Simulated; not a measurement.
**BHO (singlet): correlated methods under varied settings at distance O2–H3 = 1.805 Å**

Aim: run BHO (singlet) at one geometry under a spread of methods and options, and see what each costs and gives.

Program: an electronic-structure code, Gaussian basis. Level of theory: the settings change from run to run. These are calculated values, not measurements.

26 further runs of the same task are left out: 2 for a mislabelled method, 20 that didn't finish, 4 set aside as unsound or not needed.

## Step 1: The system

The geometry derives from a PBE0/def2-TZVP stationary point (not a proven minimum). One bond is set to the value named and the two fragments are kept rigid.

3 atoms, charge 0, spin multiplicity 1.

Atoms are counted from 1 here; the program's logs count them from 0.

Bond lengths: B1–O2 1.272 Å.

## Step 2: MRCISD+Q(6,7)/6-31G

Input file in.yaml:

```yaml
crystal:
  periodic: [false, false, false]
  atoms:
    - {symbol: B, position_ang: [0.000000, 0.000000, 1.449714]}
    - {symbol: O, position_ang: [0.000000, 0.000000, 0.177643]}
    - {symbol: H, position_ang: [0.000000, 0.000000, -1.627357]}
basis:
  gaussian: {orbitals: 6-31G}
correlation: {method: fic_mrcisd_q, electrons: valence, active_space: {window: {electrons: 6, orbitals: 7}}}
```

Launch:

```
$ dft run in.yaml --threads 1 --pin off --events-out ev --progress --plain --max-ram 2393MiB
```

Log (excerpt; [...] marks lines left out):

```text
Functional definition: HF
  name "HF"
  cite "Fock, Z. Phys. 61, 126 (1930) doi:10.1007/BF01340294"
  parent pbe
[...]
233 factors; integrals over basis functions are off by at most 2.1e-4 eV
[...]
mean field -2717.41136955 eV, -99.8630259032 hartree, gradient 4.5e-6 eV, S^2 0.000000; 1 other end points of the search recorded, 0 dependent functions left out; unrestricted orbitals would lower it
reference -2717.41136955 eV, -99.8630259032 hartree; 7, 7 occupied and 13, 13 virtual orbitals, 233 factors
state -2722.01895553 eV, -100.0323515649 hartree
contracted CI cycle   1: correlation 0.00000000 eV, 0.0000000000 hartree, residual 1.56e1 eV
contracted CI cycle   2: correlation -2.80291996 eV, -0.1030054085 hartree, residual 2.86e0 eV
contracted CI cycle   3: correlation -2.94193205 eV, -0.1081140089 hartree, residual 1.01e0 eV
contracted CI cycle   4: correlation -2.96051950 eV, -0.1087970848 hartree, residual 4.27e-1 eV
contracted CI cycle   5: correlation -2.96473224 eV, -0.1089519003 hartree, residual 2.08e-1 eV
contracted CI cycle   6: correlation -2.96543346 eV, -0.1089776696 hartree, residual 7.17e-2 eV
contracted CI cycle   7: correlation -2.96551729 eV, -0.1089807503 hartree, residual 2.11e-2 eV
contracted CI cycle   8: correlation -2.96552399 eV, -0.1089809964 hartree, residual 5.88e-3 eV
contracted CI cycle   9: correlation -2.96552458 eV, -0.1089810182 hartree, residual 1.94e-3 eV
contracted CI cycle  10: correlation -2.96552464 eV, -0.1089810203 hartree, residual 5.44e-4 eV
state -2722.01895553 eV, -100.0323515649 hartree; corrected -2725.13801025 eV, -100.1469747119 hartree
Total energy: -2725.13801025 eV, -100.1469747119 hartree
```

Wall time 7 s (1 thread of Intel Xeon Platinum 8488C, shared host).

From the report: 625 determinants; active occupations 1.94, 1.93, 1.25, 0.75, 0.07, 0.06, 0.00.

## Step 3: NEVPT2(6,5)/6-31G

Changes to in.yaml since step 2:

```diff
@@ -8,2 +8,2 @@
   gaussian: {orbitals: 6-31G}
-correlation: {method: fic_mrcisd_q, electrons: valence, active_space: {window: {electrons: 6, orbitals: 7}}}
+correlation: {method: sc_nevpt2, electrons: outside_noble_gas, active_space: {window: {electrons: 6, orbitals: 5}}}
```

Same command.

Log:

```text
Functional definition: HF
  name "HF"
  cite "Fock, Z. Phys. 61, 126 (1930) doi:10.1007/BF01340294"
  parent pbe
  exchange = exact_x
  correlation = 0
233 factors; integrals over basis functions are off by at most 2.1e-4 eV
mean field evaluation 1: about -2714.9002 eV, gradient 3.4e1 eV
mean field evaluation 2: about -2714.9040 eV, gradient 3.4e1 eV
mean field evaluation 4: about -2717.3980 eV, gradient 1.8e0 eV
mean field evaluation 8: about -2717.4114 eV, gradient 1.2e-4 eV
mean field evaluation 16: about -2717.3801 eV, gradient 2.5e0 eV
mean field -2717.41136955 eV, -99.8630259032 hartree, gradient 4.5e-6 eV, S^2 0.000000; 1 other end points of the search recorded, 0 dependent functions left out; unrestricted orbitals would lower it
reference -2717.41136955 eV, -99.8630259032 hartree; 7, 7 occupied and 13, 13 virtual orbitals, 233 factors
state -2720.76008460 eV, -99.9860889117 hartree
state -2720.76008460 eV, -99.9860889117 hartree; corrected -2724.87020299 eV, -100.1371329765 hartree
Total energy: -2724.87020299 eV, -100.1371329765 hartree
```

Run time: 0.33 s. Hardware: 1 thread of Intel Xeon Platinum 8488C, shared host.

From the report: 52 determinants; active occupations 1.98, 1.92, 1.38, 0.63, 0.08.

## Step 4: MP2 on RHF/6-31G*

Input file in.yaml:

```yaml
crystal:
  periodic: [false, false, false]
  atoms:
    - {symbol: B, position_ang: [0.000000, 0.000000, 1.449714]}
    - {symbol: O, position_ang: [0.000000, 0.000000, 0.177643]}
    - {symbol: H, position_ang: [0.000000, 0.000000, -1.627357]}
basis:
  gaussian: {orbitals: "6-31G*"}
magnetization: {spin_polarized: false}
hamiltonian: {pseudopotentials: {relativity: none}}
correlation: {method: mp2, electrons: outside_noble_gas}
accuracy: high
scf: {lower_state_search: off}
```

The command is unchanged.

Log (excerpt; [...] marks lines left out):

```text
Functional definition: HF
  name "HF"
  cite "Fock, Z. Phys. 61, 126 (1930) doi:10.1007/BF01340294"
  parent pbe
[...]
579 factors; integrals over basis functions are off by at most 3.2e-9 eV
[...]
mean field -2718.28057179 eV, -99.8949684967 hartree, gradient 3.8e-8 eV, S^2 0.000000; 0 other end points of the search recorded, 0 dependent functions left out
2 core orbitals not correlated: weight in the atoms' cores, before any rotation towards them, 1.000 or more for the frozen orbitals, at most 0.000 for the correlated occupied ones
reference -2718.28057179 eV, -99.8949684967 hartree; 5, 5 occupied and 25, 25 virtual orbitals, 579 factors
second order -8.10586200 eV of doubles, -0.00000000 eV of singles
Total energy: -2726.38643379 eV, -100.1928534309 hartree
Checks for a lower state left out: stability, starts, cluster_reference, orbital_swaps, neighbouring_geometries, increment
```

Wall time 0.21 s (1 thread of Intel Xeon Platinum 8488C, shared host).

## Step 5: HF/def2-mTZVP

Input file in.yaml:

```yaml
crystal:
  periodic: [false, false, false]
  atoms:
    - {symbol: B, position_ang: [0.000000, 0.000000, 1.449714]}
    - {symbol: O, position_ang: [0.000000, 0.000000, 0.177643]}
    - {symbol: H, position_ang: [0.000000, 0.000000, -1.627357]}
basis:
  gaussian: {orbitals: def2-mTZVP}
magnetization: {spin_polarized: false}
hamiltonian: {xc: hf}
output: {orbitals: {seedname: orbitals}}
```

Same command.

Log:

```text
Functional definition: HF
  name "HF"
  cite "Fock, Z. Phys. 61, 126 (1930) doi:10.1007/BF01340294"
  parent pbe
  exchange = exact_x
  correlation = 0
478 factors; their error is unknown
mean field evaluation 1: about -2716.3919 eV, gradient 3.9e1 eV
mean field evaluation 2: about -2716.9222 eV, gradient 3.8e1 eV
mean field evaluation 4: about -2719.4810 eV, gradient 8.7e-1 eV
mean field evaluation 8: about -2719.5133 eV, gradient 1.0e-1 eV
mean field evaluation 16: about -2710.0259 eV, gradient 6.7e0 eV
mean field -2719.51336483 eV, -99.9402728051 hartree, gradient 4.9e-5 eV, S^2 0.000000; 0 other end points of the search recorded, 0 dependent functions left out
reference -2719.51336483 eV, -99.9402728051 hartree; 7, 7 occupied and 39, 39 virtual orbitals, 478 factors
Total energy: -2719.51336483 eV, -99.9402728051 hartree
```

It took 0.12 s on 1 thread of Intel Xeon Platinum 8488C, shared host.

## Step 6: CISD/6-31G

Input file in.yaml:

```yaml
crystal:
  periodic: [false, false, false]
  atoms:
    - {symbol: B, position_ang: [0.000000, 0.000000, 1.449714]}
    - {symbol: O, position_ang: [0.000000, 0.000000, 0.177643]}
    - {symbol: H, position_ang: [0.000000, 0.000000, -1.627357]}
basis:
  gaussian: {orbitals: 6-31G, point_charges: [{charge: -0.50, position_ang: [4.243, -0.011, 0.468]}]}
correlation: {active_space: {ras: {orbitals: [5, 0, 13], electrons: 10, max_holes: 2, max_particles: 2}, fixed_orbitals: true}}
output: {forces: true}
```

The command is unchanged.

Log (excerpt; [...] marks lines left out):

```text
Functional definition: HF
  name "HF"
  cite "Fock, Z. Phys. 61, 126 (1930) doi:10.1007/BF01340294"
  parent pbe
[...]
233 factors; integrals over basis functions are off by at most 2.1e-4 eV
[...]
mean field -2717.37592169 eV, -99.8617232187 hartree, gradient 4.9e-6 eV, S^2 0.000000; 1 other end points of the search recorded, 0 dependent functions left out
reference -2717.37592169 eV, -99.8617232187 hartree; 7, 7 occupied and 13, 13 virtual orbitals, 233 factors
state -2723.34142916 eV, -100.0809515743 hartree
[...]
Total energy: -2723.34142916 eV, -100.0809515743 hartree
Atom 0 at     0.000000     0.000000     1.449714 Å, force     0.161524    -0.000419     0.698244 eV/Å
Atom 1 at     0.000000     0.000000     0.177643 Å, force    -0.243975     0.000633    -2.880071 eV/Å
Atom 2 at     0.000000     0.000000    -1.627357 Å, force     0.079418    -0.000206     2.166979 eV/Å
Dipole moment:     0.047008    -0.000122     0.000010 e Å
```

It took 0.3 s on 1 thread of Intel Xeon Platinum 8488C, shared host.

From the report: 5,916 determinants.

## Step 7: All runs side by side

Where basis and cores are those of an earlier FCI/6-31G run (-2725.2383 eV), and the state is the same kind, the miss against it is given.

| level | correlated | functions | energy (eV) | from FCI (meV) | time |
| --- | --- | --- | --- | --- | --- |
| MRCISD+Q(6,7)/6-31G | valence | 20 | -2725.1380 |  | 7 s |
| NEVPT2(6,5)/6-31G | outside noble gas | 20 | -2724.8702 | 368.1 | 0.33 s |
| MP2 on RHF/6-31G* | outside noble gas | 32 | -2726.3864 |  | 0.21 s |
| HF/def2-mTZVP |  | 46 | -2719.5134 |  | 0.12 s |
| CISD/6-31G (beside a point charge) | outside noble gas | 20 | -2723.3414 |  | 0.3 s |

## Step 8: What came out

```
quantity                     value
    runs                         5
quickest     HF/def2-mTZVP, 0.12 s
 slowest  MRCISD+Q(6,7)/6-31G, 7 s
```

In words: Total energies in different bases, with other cores or another treatment of relativity can't be set against each other. MRCISD+Q(6,7)/6-31G took 58 times as long as HF/def2-mTZVP; the jobs differ in more than the method.
